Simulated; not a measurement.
**CHSi (quartet): one geometry, many settings at scale of all distances = 1.000**

Aim: run CHSi (quartet) at one geometry under a spread of methods and options, and see what each costs and gives.

The runs use an electronic-structure code, Gaussian basis; the settings change from run to run.

16 further runs of the same task are left out: 15 that didn't finish, 1 set aside as unsound or not needed.

## 1. What is computed

The geometry derives from a PBE0/def2-TZVP stationary point (not a proven minimum). All distances are scaled together.

3 atoms, charge 0, spin multiplicity 4.

Atoms are counted from 1 here; the program's logs count them from 0.

Bond lengths: Si1–C2 1.893 Å, C2–H3 1.096 Å. Angles: Si1–C2–H3 133.1°.

## 2. BCCD on ROHF/def2-SVP

in.yaml reads:

```yaml
crystal:
  periodic: [false, false, false]
  atoms:
    - {symbol: Si, position_ang: [0.000000, 0.032553, 0.617233]}
    - {symbol: C, position_ang: [0.000000, -0.127023, -1.268554]}
    - {symbol: H, position_ang: [0.000000, 0.606549, -2.082531]}
basis:
  gaussian: {orbitals: def2-SVP}
magnetization: {spin_polarized: false, initial_magnetization: 3}
correlation: {method: bccd, electrons: outside_noble_gas}
scf: {lower_state_search: off}
output: {forces: true}
```

Launch:

```console
dft run in.yaml --threads 1 --pin off --events-out ev --progress --plain --max-ram 2393MiB
```

What it wrote:

```text
Functional definition: HF
  name "HF"
  cite "Fock, Z. Phys. 61, 126 (1930) doi:10.1007/BF01340294"
  parent pbe
  exchange = exact_x
  correlation = 0
these checks for a lower state are left out or cut short: starts, cluster_reference, orbital_swaps, neighbouring_geometries, increment
365 factors; integrals over basis functions are off by at most 1.0e-3 eV
mean field evaluation 1: about -8899.1132 eV, gradient 9.9e0 eV
mean field evaluation 2: about -8899.1136 eV, gradient 9.9e0 eV
mean field evaluation 4: about -8900.3180 eV, gradient 2.5e0 eV
mean field evaluation 8: about -8900.4503 eV, gradient 2.2e-1 eV
mean field -8900.45160269 eV, -327.0855634560 hartree, gradient 4.6e-6 eV, S^2 3.750000; 0 other end points of the search recorded, 0 dependent functions left out
6 core orbitals not correlated: weight in the atoms' cores, before any rotation towards them, 1.000 or more for the frozen orbitals, at most 0.000 for the correlated occupied ones
reference -8900.45160269 eV, -327.0855634560 hartree; 6, 3 occupied and 25, 28 virtual orbitals, 365 factors
second order -3.88365746 eV of doubles, -0.11738947 eV of singles
cycle   1  -4.65465012 eV  change   -6.5e-1 eV  update   6.9e-2
cycle   2  -4.88564332 eV  change   -2.3e-1 eV  update   2.8e-2
cycle   3  -4.90155532 eV  change   -1.6e-2 eV  update   1.2e-2
cycle   4  -4.90216256 eV  change   -6.1e-4 eV  update   7.0e-3
cycle   5  -4.90336735 eV  change   -1.2e-3 eV  update   4.5e-3
cycle   6  -4.90264935 eV  change    7.2e-4 eV  update   2.3e-3
cycle   7  -4.90247514 eV  change    1.7e-4 eV  update   1.2e-3
cycle   8  -4.90280956 eV  change   -3.3e-4 eV  update   6.3e-4
cycle   9  -4.90260112 eV  change    2.1e-4 eV  update   2.7e-4
cycle  10  -4.90266163 eV  change   -6.1e-5 eV  update   1.1e-4
cycle  11  -4.90266625 eV  change   -4.6e-6 eV  update   4.3e-5
cycle  12  -4.90266976 eV  change   -3.5e-6 eV  update   1.5e-5
cycle  13  -4.90265827 eV  change    1.1e-5 eV  update   6.1e-6
cycle  14  -4.90265602 eV  change    2.3e-6 eV  update   2.2e-6
cycle  15  -4.90265595 eV  change    7.1e-8 eV  update   1.0e-6
cycle  16  -4.90265624 eV  change   -3.0e-7 eV  update   4.8e-7
cycle  17  -4.90265624 eV  change    6.6e-9 eV  update   1.9e-7
the calculation of the forces begins
Total energy: -8905.35425893 eV, -327.2657327496 hartree
Atom 0 at     0.000000     0.032553     0.617233 Å, force     0.000000     0.019865     0.229300 eV/Å
Atom 1 at     0.000000    -0.127023    -1.268554 Å, force    -0.000000    -0.210252    -0.019231 eV/Å
Atom 2 at     0.000000     0.606549    -2.082531 Å, force     0.000000     0.190386    -0.210069 eV/Å
Dipole moment:    -0.000000     0.077154    -0.152799 e Å
Checks for a lower state left out: starts, cluster_reference, orbital_swaps, neighbouring_geometries, increment
```

Wall time 1.8 s (1 thread of Arm Neoverse V1, shared host).

From the report: correlation -4.9027 eV; largest double amplitude 0.07.

## 3. CCSD on UHF/6-31G

in.yaml reads:

```yaml
crystal:
  periodic: [false, false, false]
  atoms:
    - {symbol: Si, position_ang: [0.000000, 0.032553, 0.617233]}
    - {symbol: C, position_ang: [0.000000, -0.127023, -1.268554]}
    - {symbol: H, position_ang: [0.000000, 0.606549, -2.082531]}
basis:
  gaussian: {orbitals: 6-31G}
magnetization: {spin_polarized: true, initial_magnetization: 3}
correlation: {method: ccsd, electrons: outside_noble_gas}
output: {forces: true}
```

Same command.

What it wrote:

```text
Functional definition: HF
  name "HF"
  cite "Fock, Z. Phys. 61, 126 (1930) doi:10.1007/BF01340294"
  parent pbe
  exchange = exact_x
  correlation = 0
299 factors; integrals over basis functions are off by at most 2.7e-4 eV
mean field evaluation 1: about -8901.6961 eV, gradient 7.4e0 eV
mean field evaluation 2: about -8901.6983 eV, gradient 7.4e0 eV
mean field evaluation 4: about -8902.6307 eV, gradient 1.8e0 eV
mean field evaluation 8: about -8902.7835 eV, gradient 5.5e-2 eV
mean field evaluation 16: about -8902.6287 eV, gradient 1.8e0 eV
mean field evaluation 32: about -8902.7175 eV, gradient 1.7e0 eV
mean field evaluation 64: about -8902.4500 eV, gradient 1.5e0 eV
mean field evaluation 96: about -8900.2602 eV, gradient 2.1e-2 eV
mean field evaluation 128: about -8899.6714 eV, gradient 8.3e-4 eV
mean field evaluation 160: about -8900.5327 eV, gradient 1.0e0 eV
mean field evaluation 192: about -8899.4728 eV, gradient 5.4e-2 eV
mean field evaluation 224: about -8900.2559 eV, gradient 1.5e0 eV
mean field evaluation 256: about -8900.7935 eV, gradient 1.3e-1 eV
mean field evaluation 288: about -8899.4730 eV, gradient 7.0e-4 eV
mean field -8902.78322788 eV, -327.1712491014 hartree, gradient 1.5e-6 eV, S^2 3.770135; 13 other end points of the search recorded, 0 dependent functions left out
determinant -8902.78322788 eV, -327.1712491014 hartree, with singles and doubles -8905.50774095 eV, -327.2713731101 hartree
determinant -8902.53001832 eV, -327.1619438216 hartree, with singles and doubles -8905.18255625 eV, -327.2594227926 hartree
determinant -8900.79472736 eV, -327.0981730552 hartree, with singles and doubles -8904.06584214 eV, -327.2183843060 hartree
determinant -8900.63275859 eV, -327.0922208125 hartree, with singles and doubles -8904.03220908 eV, -327.2171483141 hartree
determinant -8900.26023194 eV, -327.0785307106 hartree, with singles and doubles -8903.08519172 eV, -327.1823460679 hartree
determinant -8899.67135944 eV, -327.0568900457 hartree, with singles and doubles -8902.88649606 eV, -327.1750441370 hartree
determinant -8899.47297110 eV, -327.0495994086 hartree, with singles and doubles -8902.38770565 eV, -327.1567139277 hartree
determinant -8902.78322788 eV, -327.1712491014 hartree, with singles and doubles -8905.50950536 eV, -327.2714379509 hartree
determinant -8902.53001832 eV, -327.1619438216 hartree, with singles and doubles -8905.19737505 eV, -327.2599673737 hartree
6 core orbitals not correlated: weight in the atoms' cores, before any rotation towards them, 1.000 or more for the frozen orbitals, at most 0.000 for the correlated occupied ones
reference -8902.78322788 eV, -327.1712491014 hartree; 6, 3 occupied and 12, 15 virtual orbitals, 299 factors
second order -2.06927827 eV of doubles, -0.00000000 eV of singles
cycle   1  -2.72627859 eV  change   -1.1e-6 eV  update   1.7e-6
cycle   2  -2.72627923 eV  change   -6.4e-7 eV  update   1.1e-6
cycle   3  -2.72627921 eV  change    2.5e-8 eV  update   3.5e-7
cycle   4  -2.72627918 eV  change    2.6e-8 eV  update   1.8e-7
cycle   5  -2.72627933 eV  change   -1.5e-7 eV  update   7.8e-8
the calculation of the forces begins
Total energy: -8905.50950721 eV, -327.2714380188 hartree
Atom 0 at     0.000000     0.032553     0.617233 Å, force    -0.000000     0.124702     1.413006 eV/Å
Atom 1 at     0.000000    -0.127023    -1.268554 Å, force    -0.000000    -0.313638    -1.216558 eV/Å
Atom 2 at     0.000000     0.606549    -2.082531 Å, force    -0.000000     0.188935    -0.196448 eV/Å
Dipole moment:     0.000000     0.053784    -0.190496 e Å
```

Wall time 1.2 s (1 thread of Arm Neoverse V1, shared host).

From the report: ⟨S²⟩ of the determinant 3.770 (pure quartet: 3.75); correlation -2.7263 eV; T1 0.025; largest double amplitude 0.07.

## 4. CCSD(T) on UHF/6-31G*

in.yaml: that of step 3 with these lines changed.

```diff
@@ -7,5 +7,5 @@
 basis:
-  gaussian: {orbitals: 6-31G}
+  gaussian: {orbitals: "6-31G*"}
 magnetization: {spin_polarized: true, initial_magnetization: 3}
-correlation: {method: ccsd, electrons: outside_noble_gas}
-output: {forces: true}
+correlation: {method: ccsd_t, electrons: valence}
+scf: {lower_state_search: off}
```

Same command.

What it wrote:

```text
Functional definition: HF
  name "HF"
  cite "Fock, Z. Phys. 61, 126 (1930) doi:10.1007/BF01340294"
  parent pbe
  exchange = exact_x
  correlation = 0
these checks for a lower state are left out or cut short: stability, starts, cluster_reference, orbital_swaps, neighbouring_geometries, increment
341 factors; integrals over basis functions are off by at most 9.4e-4 eV
mean field evaluation 1: about -8902.3484 eV, gradient 8.8e0 eV
mean field evaluation 2: about -8902.3712 eV, gradient 8.8e0 eV
mean field evaluation 4: about -8903.4176 eV, gradient 1.9e0 eV
mean field evaluation 8: about -8903.5778 eV, gradient 2.5e-1 eV
mean field evaluation 16: about -8903.5807 eV, gradient 2.0e-6 eV
mean field -8903.58070086 eV, -327.2005556929 hartree, gradient 2.0e-6 eV, S^2 3.779687; 0 other end points of the search recorded, 0 dependent functions left out
6 core orbitals not correlated: weight in the atoms' cores, before any rotation towards them, 1.000 or more for the frozen orbitals, at most 0.000 for the correlated occupied ones
reference -8903.58070086 eV, -327.2005556929 hartree; 6, 3 occupied and 24, 27 virtual orbitals, 341 factors
second order -3.57624550 eV of doubles, -0.00000000 eV of singles
cycle   1  -4.15438902 eV  change   -5.8e-1 eV  update   6.9e-2
cycle   2  -4.42286130 eV  change   -2.7e-1 eV  update   3.2e-2
cycle   3  -4.44995948 eV  change   -2.7e-2 eV  update   1.4e-2
cycle   4  -4.45248487 eV  change   -2.5e-3 eV  update   7.6e-3
cycle   5  -4.45684473 eV  change   -4.4e-3 eV  update   4.8e-3
cycle   6  -4.45843931 eV  change   -1.6e-3 eV  update   2.4e-3
cycle   7  -4.45895123 eV  change   -5.1e-4 eV  update   1.2e-3
cycle   8  -4.45934814 eV  change   -4.0e-4 eV  update   5.1e-4
cycle   9  -4.45918236 eV  change    1.7e-4 eV  update   1.9e-4
cycle  10  -4.45925731 eV  change   -7.5e-5 eV  update   7.5e-5
cycle  11  -4.45926382 eV  change   -6.5e-6 eV  update   3.2e-5
cycle  12  -4.45926588 eV  change   -2.1e-6 eV  update   1.4e-5
cycle  13  -4.45925343 eV  change    1.2e-5 eV  update   6.1e-6
cycle  14  -4.45925203 eV  change    1.4e-6 eV  update   2.1e-6
perturbative correction -0.12690844 eV, -0.0046637992 hartree
Total energy: -8908.16686133 eV, -327.3690939816 hartree
Checks for a lower state left out: stability, starts, cluster_reference, orbital_swaps, neighbouring_geometries, increment
```

It took 0.57 s on 1 thread of Arm Neoverse V1, shared host.

From the report: ⟨S²⟩ of the determinant 3.780 (pure quartet: 3.75); correlation -4.5862 eV; T1 0.028; largest double amplitude 0.06.

(Part 1 of 2 ends here.)
